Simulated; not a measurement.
**AlPN+ (singlet): one geometry, many settings**

What do other methods and options give for AlPN+ (singlet) at this geometry, and how long do they take?

Method: the settings change from run to run; program: unnamed code, Gaussian basis.

31 further runs of the same task are left out: 10 for a known fault of the program, 8 that didn't finish, 13 set aside as unsound or not needed.

## 1. The geometry

The geometry is a PBE0/def2-TZVP stationary point (not a proven minimum) of the parent state, kept for this charge and spin.

3 atoms, charge 1, spin multiplicity 1.

Atoms are counted from 1 here; the program's logs count them from 0.

Bond lengths: Al1–N3 1.822 Å, P2–N3 1.528 Å. Angles: Al1–N3–P2 180.0°.

As a file:

```
Al    0.00000    0.00000    1.72379
P     0.00000    0.00000   -1.62603
N     0.00000    0.00000   -0.09777
```

## 2. CASSCF(4,8)/STO-3G

in.yaml reads:

```yaml
crystal:
  periodic: [false, false, false]
  atoms:
    - {symbol: Al, position_ang: [0.000000, 0.000000, 1.723793]}
    - {symbol: P, position_ang: [0.000000, 0.000000, -1.626028]}
    - {symbol: N, position_ang: [0.000000, 0.000000, -0.097765]}
basis:
  gaussian: {orbitals: STO-3G}
total_charge: 1
correlation: {active_space: {window: {electrons: 4, orbitals: 8}}}
output: {forces: true}
```

The run is started by

```sh
> dft run in.yaml --threads 1 --pin off --events-out ev --progress --plain --max-ram 2393MiB
```

The log of the run:

```text
Functional definition: HF
  name "HF"
  cite "Fock, Z. Phys. 61, 126 (1930) doi:10.1007/BF01340294"
  parent pbe
  exchange = exact_x
  correlation = 0
253 factors; integrals over basis functions are off by at most 2.0e-5 eV
mean field evaluation 1: about -17122.2461 eV, gradient 4.7e1 eV
mean field evaluation 2: about -17122.2825 eV, gradient 4.7e1 eV
mean field evaluation 4: about -17130.0155 eV, gradient 2.9e0 eV
mean field evaluation 8: about -17130.0429 eV, gradient 8.1e-6 eV
mean field evaluation 16: about -17122.6666 eV, gradient 8.9e0 eV
mean field -17130.04085306 eV, -629.5173901912 hartree, gradient 1.3e-6 eV, S^2 0.000000; 2 other end points of the search recorded, 0 dependent functions left out
reference -17130.04085306 eV, -629.5173901912 hartree; 17, 17 occupied and 6, 6 virtual orbitals, 253 factors
state -17133.15594614 eV, -629.6318677503 hartree
the calculation of the forces begins
Total energy: -17133.15594614 eV, -629.6318677503 hartree
Atom 0 at     0.000000     0.000000     1.723793 Å, force    -0.000000     0.000000     4.069101 eV/Å
Atom 1 at     0.000000     0.000000    -1.626028 Å, force     0.000000    -0.000000     1.514939 eV/Å
Atom 2 at     0.000000     0.000000    -0.097765 Å, force    -0.000000     0.000000    -5.584040 eV/Å
Dipole moment:     0.000000    -0.000000     0.010324 e Å
```

Wall time 1.4 s (1 thread of AMD EPYC, shared host).

From the report: 784 determinants; active occupations 1.87, 1.87, 0.13, 0.13, 0.00, 0.00, 0.00, 0.00.

## 3. CASSCF(12,6)/cc-pVDZ

in.yaml, as its differences from that of step 2:

```diff
@@ -7,5 +7,4 @@
 basis:
-  gaussian: {orbitals: STO-3G}
+  gaussian: {orbitals: cc-pVDZ}
 total_charge: 1
-correlation: {active_space: {window: {electrons: 4, orbitals: 8}}}
-output: {forces: true}
+correlation: {active_space: {window: {electrons: 12, orbitals: 6}}}
```

Same command.

The log of the run:

```text
Functional definition: HF
  name "HF"
  cite "Fock, Z. Phys. 61, 126 (1930) doi:10.1007/BF01340294"
  parent pbe
  exchange = exact_x
  correlation = 0
510 factors; integrals over basis functions are off by at most 9.6e-4 eV
mean field evaluation 1: about -17319.2872 eV, gradient 6.6e1 eV
mean field evaluation 2: about -17319.4713 eV, gradient 6.6e1 eV
mean field evaluation 4: about -17329.2580 eV, gradient 5.4e0 eV
mean field evaluation 8: about -17329.4116 eV, gradient 2.3e-1 eV
mean field evaluation 16: about -17308.9348 eV, gradient 6.5e1 eV
mean field -17329.41194115 eV, -636.8441425400 hartree, gradient 9.5e-6 eV, S^2 0.000000; 2 other end points of the search recorded, 0 dependent functions left out
reference -17329.41194115 eV, -636.8441425400 hartree; 17, 17 occupied and 33, 33 virtual orbitals, 510 factors
state -17329.41194115 eV, -636.8441425400 hartree
Total energy: -17329.41194115 eV, -636.8441425400 hartree
```

It took 12 s on 1 thread of AMD EPYC, shared host.

From the report: 1 determinant; active occupations 2.00, 2.00, 2.00, 2.00, 2.00, 2.00. With so small a space the active step adds no correlation: the energy is the mean field's.

## 4. CISD/def2-SVP

in.yaml, as its differences from that of step 3:

```diff
@@ -7,4 +7,4 @@
 basis:
-  gaussian: {orbitals: cc-pVDZ}
+  gaussian: {orbitals: def2-SVP}
 total_charge: 1
-correlation: {active_space: {window: {electrons: 12, orbitals: 6}}}
+correlation: {active_space: {ras: {orbitals: [6, 0, 33], electrons: 12, max_holes: 2, max_particles: 2}, fixed_orbitals: true}}
```

Same command.

The log of the run:

```text
Functional definition: HF
  name "HF"
  cite "Fock, Z. Phys. 61, 126 (1930) doi:10.1007/BF01340294"
  parent pbe
  exchange = exact_x
  correlation = 0
456 factors; integrals over basis functions are off by at most 1.1e-3 eV
mean field evaluation 1: about -17313.0855 eV, gradient 6.5e1 eV
mean field evaluation 2: about -17313.2080 eV, gradient 6.5e1 eV
mean field evaluation 4: about -17322.9278 eV, gradient 5.3e0 eV
mean field evaluation 8: about -17323.0634 eV, gradient 2.4e-1 eV
mean field evaluation 16: about -17296.1326 eV, gradient 2.9e1 eV
mean field evaluation 32: about -17301.9427 eV, gradient 4.0e0 eV
mean field evaluation 64: about -17323.0410 eV, gradient 1.4e0 eV
mean field -17323.06374057 eV, -636.6108504716 hartree, gradient 9.9e-6 eV, S^2 0.000000; 5 other end points of the search recorded, 0 dependent functions left out
reference -17323.06374057 eV, -636.6108504716 hartree; 17, 17 occupied and 33, 33 virtual orbitals, 456 factors
state -17331.04375560 eV, -636.9041106148 hartree
Total energy: -17331.04375560 eV, -636.9041106148 hartree
```

Run time: 3.1 s. Hardware: 1 thread of AMD EPYC, shared host.

From the report: 15,103 determinants.

## 5. BCCD on RHF/6-31++G**

in.yaml reads:

```yaml
crystal:
  periodic: [false, false, false]
  atoms:
    - {symbol: Al, position_ang: [0.000000, 0.000000, 1.723793]}
    - {symbol: P, position_ang: [0.000000, 0.000000, -1.626028]}
    - {symbol: N, position_ang: [0.000000, 0.000000, -0.097765]}
basis:
  gaussian: {orbitals: "6-31++G**", fitting: {mean_field: def2-universal-jkfit}}
total_charge: 1
magnetization: {spin_polarized: false}
correlation: {method: bccd, electrons: outside_noble_gas, diis_vectors: 2}
```

The command is unchanged.

The log of the run, shortened:

```text
Functional definition: HF
  name "HF"
  cite "Fock, Z. Phys. 61, 126 (1930) doi:10.1007/BF01340294"
  parent pbe
[...]
333 factors; integrals over basis functions are off by at most 4.4e-2 eV
[...]
mean field -17328.63779262 eV, -636.8156931063 hartree, gradient 2.1e-6 eV, S^2 0.000000; 0 other end points of the search recorded, 0 dependent functions left out; unrestricted orbitals would lower it
11 core orbitals not correlated: weight in the atoms' cores, before any rotation towards them, 1.000 or more for the frozen orbitals, at most 0.000 for the correlated occupied ones
reference -17328.63779262 eV, -636.8156931063 hartree; 6, 6 occupied and 48, 48 virtual orbitals, 333 factors
second order -8.69091206 eV of doubles, -0.00000000 eV of singles
cycle   1  -8.46786159 eV  change    2.2e-1 eV  update   1.4e-1
[...]
cycle  15  -9.10133101 eV  change   -8.8e-6 eV  update   3.9e-6
WARN: the results are in doubt because among natural orbitals full CI differs from the method by -0.092 eV
Total energy: -17337.73912363 eV, -637.1501608517 hartree
In doubt: among natural orbitals full CI differs from the method by -0.092 eV
```

It took 3.8 s on 1 thread of AMD EPYC, shared host.

From the report: correlation -9.1013 eV; largest double amplitude 0.09. Mind the lines of doubt at the end of the log.

## 6. BCCD(T) on UHF/cc-pVDZ

in.yaml reads:

```yaml
crystal:
  periodic: [false, false, false]
  atoms:
    - {symbol: Al, position_ang: [0.000000, 0.000000, 1.723793]}
    - {symbol: P, position_ang: [0.000000, 0.000000, -1.626028]}
    - {symbol: N, position_ang: [0.000000, 0.000000, -0.097765]}
basis:
  gaussian: {orbitals: cc-pVDZ}
total_charge: 1
magnetization: {spin_polarized: true, initial_magnetization: 0}
hamiltonian: {pseudopotentials: {relativity: scalar}}
correlation: {method: bccd_t, electrons: valence}
output: {forces: true}
```

Same command.

The log of the run, shortened:

```text
Functional definition: HF
  name "HF"
  cite "Fock, Z. Phys. 61, 126 (1930) doi:10.1007/BF01340294"
  parent pbe
[...]
510 factors; integrals over basis functions are off by at most 9.6e-4 eV
[...]
mean field -17360.86372553 eV, -637.9999742971 hartree, gradient 3.0e-6 eV, S^2 0.484002; 20 other end points of the search recorded, 0 dependent functions left out
determinant -17360.86372553 eV, -637.9999742971 hartree, with singles and doubles -17369.82111460 eV, -638.3291522740 hartree
determinant -17359.84022313 eV, -637.9623612776 hartree, with singles and doubles -17367.82551577 eV, -638.2558153697 hartree
determinant -17357.51088463 eV, -637.8767596667 hartree, with singles and doubles -17365.01572954 eV, -638.1525576301 hartree
11 core orbitals not correlated: weight in the atoms' cores, before any rotation towards them, 1.000 or more for the frozen orbitals, at most 0.000 for the correlated occupied ones
reference -17360.86372553 eV, -637.9999742971 hartree; 6, 6 occupied and 33, 33 virtual orbitals, 510 factors
second order -7.66287188 eV of doubles, -0.00000000 eV of singles
cycle   1  -8.86611584 eV  change    9.1e-2 eV  update   5.1e-2
[...]
cycle  21  -8.94455011 eV  change   -1.5e-8 eV  update   7.4e-8
perturbative correction -0.50946917 eV, -0.0187226467 hartree
[...]
WARN: the results are in doubt because the forces break the atoms' symmetry
Total energy: -17370.31774481 eV, -638.3474030975 hartree
Relativity: scalar
Atom 0 at     0.000000     0.000000     1.723793 Å, force    -0.000446     0.000000     3.892753 eV/Å
Atom 1 at     0.000000     0.000000    -1.626028 Å, force    -0.000531     0.000000     0.877227 eV/Å
Atom 2 at     0.000000     0.000000    -0.097765 Å, force     0.000977    -0.000000    -4.769980 eV/Å
Dipole moment:     0.000105     0.000000    -0.530919 e Å
In doubt: the forces break the atoms' symmetry
```

It took 45 s on 1 thread of AMD EPYC, shared host.

From the report: ⟨S²⟩ of the determinant 0.484 (pure singlet: 0.00); correlation -9.4540 eV; largest double amplitude 0.10. Mind the lines of doubt at the end of the log.

## 7. The runs in one table

 † marks a result that the program doubts.

```tsv
level	correlated	functions	energy (eV)	time
CASSCF(4,8)/STO-3G		23	-17133.1559	1.4 s
CASSCF(12,6)/cc-pVDZ		50	-17329.4119	12 s
CISD/def2-SVP	outside noble gas	50	-17331.0438	3.1 s
BCCD on RHF/6-31++G** †	outside noble gas	65	-17337.7391	3.8 s
BCCD(T) on UHF/cc-pVDZ (relativity set) †	valence	50	-17370.3177	45 s
```

## 8. Outcome

```
quantity                                            value
    runs                                                5
quickest                        CASSCF(4,8)/STO-3G, 1.4 s
 slowest  BCCD(T) on UHF/cc-pVDZ (relativity set) †, 45 s
```

In words: Total energies in different bases, with other cores or another treatment of relativity can't be set against each other. BCCD(T) on UHF/cc-pVDZ (relativity set) † took 33 times as long as CASSCF(4,8)/STO-3G; the jobs differ in more than the method.
